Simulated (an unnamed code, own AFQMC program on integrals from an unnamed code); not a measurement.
**SiNH− (doublet): quantum Monte Carlo beside coupled cluster, aug-cc-pVDZ**

How near does AFQMC come to the top of the ladder for SiNH− (doublet)?

Method: aug-cc-pVDZ, frozen cores; program: unnamed code, Gaussian basis, and an in-house AFQMC program on its integrals; all values are calculated.

Plan: PBE (unrestricted); r2SCAN (unrestricted); PBE0 (unrestricted); B3LYP (unrestricted); wB97M-V (unrestricted); B2PLYP (unrestricted); CCSD(T) on UHF; CCSDT(Q) on UHF; CCSD(T) on UHF; CCSD(T) on UHF; PBE (unrestricted); r2SCAN (unrestricted); PBE0 (unrestricted); B3LYP (unrestricted); wB97M-V (unrestricted); B2PLYP (unrestricted); Phaseless AFQMC, CISD trial on UHF; CCSD(T) on ROHF; CCSDT(Q) on ROHF; Phaseless AFQMC, CISD trial on ROHF.

## Step 1: The geometry

The geometry is a PBE0/def2-TZVP stationary point (not a proven minimum) of the parent state, kept for this charge and spin.

3 atoms, charge -1, spin multiplicity 2.

Atoms are counted from 1 here; the program's logs count them from 0.

Bond lengths: Si1–N2 1.701 Å, N2–H3 1.020 Å. Angles: Si1–N2–H3 125.4°.

## Step 2: PBE (unrestricted)

Input file in.yaml:

```yaml
crystal:
  periodic: [false, false, false]
  atoms:
    - {symbol: Si, position_ang: [0.000000, 0.032951, 0.605869]}
    - {symbol: N, position_ang: [0.000000, -0.113788, -1.088955]}
    - {symbol: H, position_ang: [0.000000, 0.663088, -1.749585]}
basis:
  gaussian: {orbitals: aug-cc-pVDZ}
total_charge: -1
magnetization: {spin_polarized: true, initial_magnetization: 1}
hamiltonian: {xc: {name: PBE}}
output: {orbitals: {seedname: orbitals}}
```

Run with:

```
$ dft run in.yaml --threads 1 --pin off --events-out ev --progress --plain --max-ram 5632MiB --backend cpu
```

What it wrote:

```text
Functional definition: PBE
  name "PBE"
  cite "Perdew, Burke & Ernzerhof, Phys. Rev. Lett. 77, 3865 (1996) doi:10.1103/PhysRevLett.77.3865"
  parent pbe
  parameter kappa = 0.804
  parameter beta = 0.06672455060314922
  exchange = pbe_x(kappa = kappa, mu = beta*pi^2/3)
  correlation = pbe_c(beta = beta)
615 factors; their error is unknown
mean field evaluation 1: about -9376.7671 eV, gradient 1.3e1 eV
mean field evaluation 2: about -9362.5569 eV, gradient 5.2e1 eV
mean field evaluation 4: about -9377.4874 eV, gradient 2.3e0 eV
mean field evaluation 8: about -9377.5344 eV, gradient 3.5e-2 eV
mean field evaluation 16: about -9377.4950 eV, gradient 3.8e-4 eV
mean field evaluation 32: about -9377.4950 eV, gradient 2.8e-5 eV
mean field evaluation 64: about -9376.4702 eV, gradient 1.6e0 eV
mean field -9377.49500024 eV, -344.6165849644 hartree, gradient 1.7e-5 eV, S^2 0.753740; 6 other end points of the search recorded, 0 dependent functions left out
reference -9377.49504151 eV, -344.6165864810 hartree; 12, 11 occupied and 47, 48 virtual orbitals, 615 factors
Total energy: -9377.49504151 eV, -344.6165864810 hartree
```

Wall time 2.8 s (1 thread of AMD EPYC 7R13 (Zen 3), shared host); peak memory 1.6 GiB.

From the report: ⟨S²⟩ of the determinant 0.754 (pure doublet: 0.75).

## Step 3: r2SCAN (unrestricted)

Edit in.yaml of step 2 so:

```diff
@@ -10,3 +10,2 @@
 magnetization: {spin_polarized: true, initial_magnetization: 1}
-hamiltonian: {xc: {name: PBE}}
-output: {orbitals: {seedname: orbitals}}
+hamiltonian: {xc: {name: r2SCAN}}
```

Same command.

What it wrote:

```text
Functional definition: r2SCAN
  name "r2SCAN"
  cite "Furness, Kaplan, Ning, Perdew & Sun, J. Phys. Chem. Lett. 11, 8208 (2020) doi:10.1021/acs.jpclett.0c02405"
  cite "Furness, Kaplan, Ning, Perdew & Sun, J. Phys. Chem. Lett. 11, 9248 (2020) doi:10.1021/acs.jpclett.0c03077"
  parent r2scan
  parameter k0 = 0.174
  parameter k1 = 0.065
  parameter a1 = 4.9479
  exchange = r2scan_x(k0 = k0, k1 = k1, a1 = a1)
  correlation = r2scan_c
615 factors; their error is unknown
mean field evaluation 1: about -9380.8837 eV, gradient 1.2e1 eV
mean field evaluation 2: about -9372.0625 eV, gradient 4.2e1 eV
mean field evaluation 4: about -9381.5572 eV, gradient 1.5e0 eV
mean field evaluation 8: about -9381.5373 eV, gradient 4.8e-2 eV
mean field evaluation 16: about -9381.5373 eV, gradient 5.6e-4 eV
mean field evaluation 32: about -9381.0679 eV, gradient 7.4e-6 eV
mean field -9381.53733259 eV, -344.7651379382 hartree, gradient 9.3e-6 eV, S^2 0.756978; 5 other end points of the search recorded, 0 dependent functions left out
reference -9381.53737232 eV, -344.7651393985 hartree; 12, 11 occupied and 47, 48 virtual orbitals, 615 factors
Total energy: -9381.53737232 eV, -344.7651393985 hartree
```

It took 5.5 s on 1 thread of AMD EPYC 7R13 (Zen 3), shared host; peak memory 1.6 GiB.

From the report: ⟨S²⟩ of the determinant 0.757 (pure doublet: 0.75).

## Step 4: PBE0 (unrestricted)

Edit in.yaml of step 3 so:

```diff
@@ -10,2 +10,3 @@
 magnetization: {spin_polarized: true, initial_magnetization: 1}
-hamiltonian: {xc: {name: r2SCAN}}
+hamiltonian: {xc: {name: PBE0}}
+output: {orbitals: {seedname: orbitals}}
```

Launched as before.

What it wrote:

```text
Functional definition: PBE0
  name "PBE0"
  cite "Adamo & Barone, J. Chem. Phys. 110, 6158 (1999) doi:10.1063/1.478522"
  cite "Perdew, Burke & Ernzerhof, Phys. Rev. Lett. 77, 3865 (1996) doi:10.1103/PhysRevLett.77.3865"
  parent pbe
  parameter a = 0.25
  parameter kappa = 0.804
  parameter beta = 0.06672455060314922
  exchange = (1 - a)*pbe_x(kappa = kappa, mu = beta*pi^2/3) + a*exact_x
  correlation = pbe_c(beta = beta)
593 factors; integrals over basis functions are off by at most 1.0e-3 eV
mean field evaluation 1: about -9377.5535 eV, gradient 9.5e0 eV
mean field evaluation 2: about -9375.4675 eV, gradient 2.3e1 eV
mean field evaluation 4: about -9377.9881 eV, gradient 4.0e-1 eV
mean field evaluation 8: about -9377.9973 eV, gradient 9.5e-2 eV
mean field evaluation 16: about -9377.9980 eV, gradient 6.4e-4 eV
mean field -9377.99800300 eV, -344.6350699748 hartree, gradient 2.8e-5 eV, S^2 0.756118; 3 other end points of the search recorded, 0 dependent functions left out
reference -9377.99803581 eV, -344.6350711806 hartree; 12, 11 occupied and 47, 48 virtual orbitals, 593 factors
Total energy: -9377.99803581 eV, -344.6350711806 hartree
```

Wall time 1.4 s (1 thread of AMD EPYC 7R13 (Zen 3), shared host); peak memory 1.6 GiB.

From the report: ⟨S²⟩ of the determinant 0.756 (pure doublet: 0.75).

## Step 5: B3LYP (unrestricted)

Edit in.yaml of step 4 so:

```diff
@@ -10,3 +10,2 @@
 magnetization: {spin_polarized: true, initial_magnetization: 1}
-hamiltonian: {xc: {name: PBE0}}
-output: {orbitals: {seedname: orbitals}}
+hamiltonian: {xc: {name: B3LYP}}
```

Same command.

What it wrote, cut to the lines that bear on the results:

```text
Functional definition: B3LYP
  name "B3LYP"
  cite "Stephens, Devlin, Chabalowski & Frisch, J. Phys. Chem. 98, 11623 (1994) doi:10.1021/j100096a001"
  cite "Becke, Phys. Rev. A 38, 3098 (1988) doi:10.1103/PhysRevA.38.3098"
  cite "Lee, Yang & Parr, Phys. Rev. B 37, 785 (1988) doi:10.1103/PhysRevB.37.785"
  cite "Vosko, Wilk & Nusair, Can. J. Phys. 58, 1200 (1980) doi:10.1139/p80-159"
[...]
623 factors; their error is unknown
[...]
mean field -9383.72126972 eV, -344.8453961476 hartree, gradient 2.1e-5 eV, S^2 0.753804; 7 other end points of the search recorded, 0 dependent functions left out
reference -9383.72145978 eV, -344.8454031322 hartree; 12, 11 occupied and 47, 48 virtual orbitals, 623 factors
Total energy: -9383.72145978 eV, -344.8454031322 hartree
```

Run time: 3.1 s. Hardware: 1 thread of AMD EPYC 7R13 (Zen 3), shared host; peak memory 1.6 GiB.

From the report: ⟨S²⟩ of the determinant 0.754 (pure doublet: 0.75).

## Step 6: wB97M-V (unrestricted)

Edit in.yaml of step 5 so:

```diff
@@ -10,2 +10,3 @@
 magnetization: {spin_polarized: true, initial_magnetization: 1}
-hamiltonian: {xc: {name: B3LYP}}
+hamiltonian: {xc: {name: wB97M-V}}
+output: {orbitals: {seedname: orbitals}}
```

The command is unchanged.

What it wrote, cut to the lines that bear on the results:

```text
Functional definition: wB97M-V
  name "wB97M-V"
  cite "Mardirossian & Head-Gordon, J. Chem. Phys. 144, 214110 (2016) doi:10.1063/1.4952647"
  cite "Becke, J. Chem. Phys. 107, 8554 (1997) doi:10.1063/1.475007"
  cite "Vydrov & Van Voorhis, J. Chem. Phys. 133, 244103 (2010) doi:10.1063/1.3521275"
  # Of w^i u^j: cxij and so on, Table III.
[...]
  gx(w, u) = 1 - cx + cx01*u + cx10*w
  gss(w, u) = css00 + css04*u^4 + css10*w + css20*w^2 + css43*w^4*u^3
  gos(w, u) = cos00 + cos10*w + (cos20 + cos21*u)*w^2 + (cos60 + cos61*u)*w^6
[...]
      + integral(e_c_pw_mod_opposite_spin*gos(b97_w_opposite, b97_u_opposite)) + vv10(b, c)
615 factors; their error is unknown
249 factors; integrals over basis functions are off by at most 1.3e-5 eV
[...]
mean field -9382.10028785 eV, -344.7858261625 hartree, gradient 1.2e-5 eV, S^2 0.752291; 5 other end points of the search recorded, 0 dependent functions left out
reference -9382.10032724 eV, -344.7858276102 hartree; 12, 11 occupied and 47, 48 virtual orbitals, 615 factors
Total energy: -9382.10032724 eV, -344.7858276102 hartree
```

Wall time 9.5 s (1 thread of AMD EPYC 7R13 (Zen 3), shared host); peak memory 1.6 GiB.

From the report: ⟨S²⟩ of the determinant 0.752 (pure doublet: 0.75).

## Step 7: B2PLYP (unrestricted)

Edit in.yaml of step 6 so:

```diff
@@ -10,3 +10,3 @@
 magnetization: {spin_polarized: true, initial_magnetization: 1}
-hamiltonian: {xc: {name: wB97M-V}}
-output: {orbitals: {seedname: orbitals}}
+hamiltonian: {xc: {name: B2PLYP}}
+correlation: {electrons: outside_noble_gas}
```

The command is unchanged.

What it wrote, cut to the lines that bear on the results:

```text
Functional definition: B2PLYP
  name "B2PLYP"
  cite "Grimme, J. Chem. Phys. 124, 034108 (2006) doi:10.1063/1.2148954"
  cite "Becke, Phys. Rev. A 38, 3098 (1988) doi:10.1103/PhysRevA.38.3098"
  cite "Lee, Yang & Parr, Phys. Rev. B 37, 785 (1988) doi:10.1103/PhysRevB.37.785"
[...]
593 factors; integrals over basis functions are off by at most 1.0e-3 eV
[...]
mean field -9375.78526486 eV, -344.5537533482 hartree, gradient 7.4e-6 eV, S^2 0.758456; 6 other end points of the search recorded, 0 dependent functions left out
6 core orbitals not correlated: weight in the atoms' cores, before any rotation towards them, 1.000 or more for the frozen orbitals, at most 0.000 for the correlated occupied ones
reference -9375.78538590 eV, -344.5537577961 hartree; 6, 5 occupied and 47, 48 virtual orbitals, 593 factors
second order -9.75897283 eV of doubles, -0.00000000 eV of singles
Total energy: -9378.42030856 eV, -344.6505894180 hartree
```

Wall time 2.2 s (1 thread of AMD EPYC 7R13 (Zen 3), shared host); peak memory 1.6 GiB.

From the report: ⟨S²⟩ of the determinant 0.758 (pure doublet: 0.75).

## Step 8: CCSD(T) on UHF

Edit in.yaml of step 7 so:

```diff
@@ -10,3 +10,2 @@
 magnetization: {spin_polarized: true, initial_magnetization: 1}
-hamiltonian: {xc: {name: B2PLYP}}
-correlation: {electrons: outside_noble_gas}
+correlation: {method: ccsd_t, electrons: outside_noble_gas, hamiltonian_folder: ham}
```

Run with:

```
$ dft run in.yaml --threads 1 --pin off --events-out ev --progress --plain --max-ram 16896MiB --backend cuda --devices 0, --max-vram 18GiB
```

What it wrote, cut to the lines that bear on the results:

```text
Functional definition: HF
  name "HF"
  cite "Fock, Z. Phys. 61, 126 (1930) doi:10.1007/BF01340294"
  parent pbe
[...]
593 factors; integrals over basis functions are off by at most 1.0e-3 eV
[...]
mean field -9358.55458690 eV, -343.9205376124 hartree, gradient 1.4e-6 eV, S^2 1.033769; 30 other end points of the search recorded, 0 dependent functions left out
determinant -9358.55458690 eV, -343.9205376124 hartree, with singles and doubles -9366.44820481 eV, -344.2106227201 hartree
determinant -9358.02910636 eV, -343.9012265587 hartree, with singles and doubles -9365.96526388 eV, -344.1928749685 hartree
determinant -9357.39912835 eV, -343.8780752940 hartree, with singles and doubles -9364.97242594 eV, -344.1563888469 hartree
determinant -9357.13139709 eV, -343.8682363516 hartree, with singles and doubles -9365.11900994 eV, -344.1617757097 hartree
[...]
determinant -9355.15220685 eV, -343.7955024520 hartree, with singles and doubles -9362.53913136 eV, -344.0669669206 hartree
determinant -9355.10335869 eV, -343.7937073149 hartree, with singles and doubles -9362.68222868 eV, -344.0722256499 hartree
determinant -9358.55458690 eV, -343.9205376124 hartree, with singles and doubles -9366.45764871 eV, -344.2109697772 hartree
determinant -9358.02910636 eV, -343.9012265587 hartree, with singles and doubles -9365.96903797 eV, -344.1930136634 hartree
6 core orbitals not correlated: weight in the atoms' cores, before any rotation towards them, 1.000 or more for the frozen orbitals, at most 0.000 for the correlated occupied ones
reference -9358.55458690 eV, -343.9205376124 hartree; 6, 5 occupied and 47, 48 virtual orbitals, 593 factors
second order -7.08887404 eV of doubles, -0.00000000 eV of singles
cycle   1  -7.90306731 eV  change   -5.5e-6 eV  update   2.6e-6
perturbative correction -0.38827928 eV, -0.0142690003 hartree
Total energy: -9366.84593349 eV, -344.2252389794 hartree
```

Run time: 63 s. Hardware: 1 × NVIDIA H100 80GB HBM3 with 1 thread of AMD EPYC 7R13 (Zen 3), shared host; peak host memory 1.6 GiB.

From the report: ⟨S²⟩ of the determinant 1.034 (pure doublet: 0.75); correlation -8.2913 eV; T1 0.065; largest double amplitude 0.06.

This run also writes the integrals to the folder ham.

## Step 9: CCSDT(Q) on UHF

Edit in.yaml of step 8 so:

```diff
@@ -10,2 +10,2 @@
 magnetization: {spin_polarized: true, initial_magnetization: 1}
-correlation: {method: ccsd_t, electrons: outside_noble_gas, hamiltonian_folder: ham}
+correlation: {method: ccsdt_q, electrons: outside_noble_gas}
```

Launched as before.

What it wrote, cut to the lines that bear on the results:

```text
Functional definition: HF
  name "HF"
  cite "Fock, Z. Phys. 61, 126 (1930) doi:10.1007/BF01340294"
  parent pbe
[...]
1022 factors; integrals over basis functions are off by at most 1.5e-7 eV
[...]
mean field -9358.55460868 eV, -343.9205384129 hartree, gradient 1.4e-6 eV, S^2 1.033769; 30 other end points of the search recorded, 0 dependent functions left out
determinant -9358.55460868 eV, -343.9205384129 hartree, with singles and doubles -9366.44822653 eV, -344.2106235182 hartree
determinant -9358.02912863 eV, -343.9012273771 hartree, with singles and doubles -9365.96528592 eV, -344.1928757781 hartree
determinant -9357.39915016 eV, -343.8780760953 hartree, with singles and doubles -9364.97245152 eV, -344.1563897869 hartree
determinant -9357.13141912 eV, -343.8682371611 hartree, with singles and doubles -9365.11902961 eV, -344.1617764325 hartree
[...]
determinant -9355.10338310 eV, -343.7937082120 hartree, with singles and doubles -9362.68225563 eV, -344.0722266406 hartree
determinant -9358.55460868 eV, -343.9205384129 hartree, with singles and doubles -9366.45767029 eV, -344.2109705703 hartree
determinant -9358.02912863 eV, -343.9012273771 hartree, with singles and doubles -9365.96906027 eV, -344.1930144831 hartree
6 core orbitals not correlated: weight in the atoms' cores, before any rotation towards them, 1.000 or more for the frozen orbitals, at most 0.000 for the correlated occupied ones
reference -9358.55460868 eV, -343.9205384129 hartree; 6, 5 occupied and 47, 48 virtual orbitals, 1022 factors
second order -7.08888238 eV of doubles, -0.00000000 eV of singles
cycle   1  -7.28224199 eV  change   -1.9e-1 eV  update   1.3e-1
[...]
cycle  26  -8.33722541 eV  change   8.0e-10 eV  update   9.9e-7
perturbative correction -0.04894885 eV, -0.0017988371 hartree
Total energy: -9366.94078295 eV, -344.2287246328 hartree
```

Run time: 94 s. Hardware: 1 × NVIDIA H100 80GB HBM3 with 1 thread of AMD EPYC 7R13 (Zen 3), shared host; peak host memory 1.6 GiB.

From the report: ⟨S²⟩ of the determinant 1.034 (pure doublet: 0.75); correlation -8.3862 eV; T1 0.071; largest double amplitude 0.08.

## Step 10: CCSD(T) on UHF

Edit in.yaml of step 9 so:

```diff
@@ -7,5 +7,5 @@
 basis:
-  gaussian: {orbitals: aug-cc-pVDZ}
+  gaussian: {orbitals: "def2-TZVPPD.json"}
 total_charge: -1
 magnetization: {spin_polarized: true, initial_magnetization: 1}
-correlation: {method: ccsdt_q, electrons: outside_noble_gas}
+correlation: {method: ccsd_t, electrons: outside_noble_gas}
```

Same command.

What it wrote, cut to the lines that bear on the results:

```text
Functional definition: HF
  name "HF"
  cite "Fock, Z. Phys. 61, 126 (1930) doi:10.1007/BF01340294"
  parent pbe
[...]
608 factors; integrals over basis functions are off by at most 1.3e-3 eV
[...]
mean field -9359.07588417 eV, -343.9396949337 hartree, gradient 1.8e-6 eV, S^2 1.004093; 16 other end points of the search recorded, 0 dependent functions left out
determinant -9359.07588417 eV, -343.9396949337 hartree, with singles and doubles -9368.14670496 eV, -344.2730414493 hartree
determinant -9358.53615168 eV, -343.9198601306 hartree, with singles and doubles -9367.66487989 eV, -344.2553347047 hartree
determinant -9357.18609834 eV, -343.8702465853 hartree, with singles and doubles -9364.96053445 eV, -344.1559518429 hartree
determinant -9357.17960822 eV, -343.8700080781 hartree, with singles and doubles -9366.26343336 eV, -344.2038324947 hartree
determinant -9356.67842461 eV, -343.8515899199 hartree, with singles and doubles -9364.71075223 eV, -344.1467725154 hartree
determinant -9356.01313398 eV, -343.8271409402 hartree, with singles and doubles -9364.45569313 eV, -344.1373992664 hartree
determinant -9359.07588417 eV, -343.9396949337 hartree, with singles and doubles -9368.09819654 eV, -344.2712587976 hartree
determinant -9358.53615168 eV, -343.9198601306 hartree, with singles and doubles -9367.58333490 eV, -344.2523379816 hartree
6 core orbitals not correlated: weight in the atoms' cores, before any rotation towards them, 1.000 or more for the frozen orbitals, at most 0.000 for the correlated occupied ones
reference -9359.07588417 eV, -343.9396949337 hartree; 6, 5 occupied and 90, 91 virtual orbitals, 608 factors
second order -8.33590398 eV of doubles, -0.00000000 eV of singles
cycle   1  -9.02231566 eV  change   -3.3e-6 eV  update   4.0e-6
perturbative correction -0.50748194 eV, -0.0186496174 hartree
Total energy: -9368.60568177 eV, -344.2899085360 hartree
```

Wall time 38 s (1 × NVIDIA H100 80GB HBM3 with 1 thread of AMD EPYC 7R13 (Zen 3), shared host); peak host memory 1.6 GiB.

From the report: ⟨S²⟩ of the determinant 1.004 (pure doublet: 0.75); correlation -9.5298 eV; T1 0.060; largest double amplitude 0.07.

## Step 11: CCSD(T) on UHF

Edit in.yaml of step 10 so:

```diff
@@ -7,3 +7,3 @@
 basis:
-  gaussian: {orbitals: "def2-TZVPPD.json"}
+  gaussian: {orbitals: "def2-QZVPPD.json"}
 total_charge: -1
```

Same command.

What it wrote, cut to the lines that bear on the results:

```text
Functional definition: HF
  name "HF"
  cite "Fock, Z. Phys. 61, 126 (1930) doi:10.1007/BF01340294"
  parent pbe
[...]
1016 factors; integrals over basis functions are off by at most 1.1e-3 eV
[...]
mean field -9359.42395774 eV, -343.9524864015 hartree, gradient 2.2e-6 eV, S^2 1.020105; 18 other end points of the search recorded, 0 dependent functions left out
determinant -9359.42395774 eV, -343.9524864015 hartree, with singles and doubles -9369.05930436 eV, -344.3065788589 hartree
determinant -9358.90029535 eV, -343.9332421638 hartree, with singles and doubles -9368.60342153 eV, -344.2898254737 hartree
determinant -9358.02019151 eV, -343.9008989442 hartree, with singles and doubles -9367.53728926 eV, -344.2506458356 hartree
determinant -9357.97699630 eV, -343.8993115494 hartree, with singles and doubles -9367.65165200 eV, -344.2548485887 hartree
[...]
determinant -9356.29639606 eV, -343.8375506297 hartree, with singles and doubles -9364.64449263 eV, -344.1443375200 hartree
determinant -9356.17083815 eV, -343.8329364616 hartree, with singles and doubles -9365.57425691 eV, -344.1785057272 hartree
determinant -9359.42395774 eV, -343.9524864015 hartree, with singles and doubles -9368.89684618 eV, -344.3006086308 hartree
determinant -9358.90029535 eV, -343.9332421638 hartree, with singles and doubles -9368.40775392 eV, -344.2826348216 hartree
6 core orbitals not correlated: weight in the atoms' cores, before any rotation towards them, 1.000 or more for the frozen orbitals, at most 0.000 for the correlated occupied ones
reference -9359.42395774 eV, -343.9524864015 hartree; 6, 5 occupied and 160, 161 virtual orbitals, 1016 factors
second order -8.87282915 eV of doubles, -0.00000000 eV of singles
cycle   1  -9.47288723 eV  change    1.2e-6 eV  update   3.5e-6
perturbative correction -0.55657493 eV, -0.0204537513 hartree
Total energy: -9369.45341990 eV, -344.3210623375 hartree
```

Wall time 31 s (1 × NVIDIA H100 80GB HBM3 with 1 thread of AMD EPYC 7R13 (Zen 3), shared host); peak host memory 1.6 GiB.

From the report: ⟨S²⟩ of the determinant 1.020 (pure doublet: 0.75); correlation -10.0295 eV; T1 0.062; largest double amplitude 0.05.

## Step 12: PBE (unrestricted)

Edit in.yaml of step 11 so:

```diff
@@ -7,5 +7,6 @@
 basis:
-  gaussian: {orbitals: "def2-QZVPPD.json"}
+  gaussian: {orbitals: def2-TZVPD}
 total_charge: -1
 magnetization: {spin_polarized: true, initial_magnetization: 1}
-correlation: {method: ccsd_t, electrons: outside_noble_gas}
+hamiltonian: {xc: {name: PBE}}
+output: {orbitals: {seedname: orbitals}}
```

Run with:

```
$ dft run in.yaml --threads 1 --pin off --events-out ev --progress --plain --max-ram 5632MiB --backend cpu
```

What it wrote:

```text
Functional definition: PBE
  name "PBE"
  cite "Perdew, Burke & Ernzerhof, Phys. Rev. Lett. 77, 3865 (1996) doi:10.1103/PhysRevLett.77.3865"
  parent pbe
  parameter kappa = 0.804
  parameter beta = 0.06672455060314922
  exchange = pbe_x(kappa = kappa, mu = beta*pi^2/3)
  correlation = pbe_c(beta = beta)
505 factors; their error is unknown
mean field evaluation 1: about -9377.5339 eV, gradient 1.0e1 eV
mean field evaluation 2: about -9372.7515 eV, gradient 3.3e1 eV
mean field evaluation 4: about -9377.9771 eV, gradient 1.1e0 eV
mean field evaluation 8: about -9377.9814 eV, gradient 3.5e-2 eV
mean field evaluation 16: about -9377.9814 eV, gradient 4.6e-5 eV
mean field evaluation 32: about -9377.5253 eV, gradient 4.6e-1 eV
mean field -9377.98139435 eV, -344.6344596183 hartree, gradient 1.5e-5 eV, S^2 0.755283; 4 other end points of the search recorded, 0 dependent functions left out
reference -9377.98142757 eV, -344.6344608392 hartree; 12, 11 occupied and 77, 78 virtual orbitals, 505 factors
Total energy: -9377.98142757 eV, -344.6344608392 hartree
```

Wall time 2.5 s (1 thread of AMD EPYC 7R13 (Zen 3), shared host); peak memory 1.6 GiB.

From the report: ⟨S²⟩ of the determinant 0.755 (pure doublet: 0.75).

(Continued in part 2 of 2.)
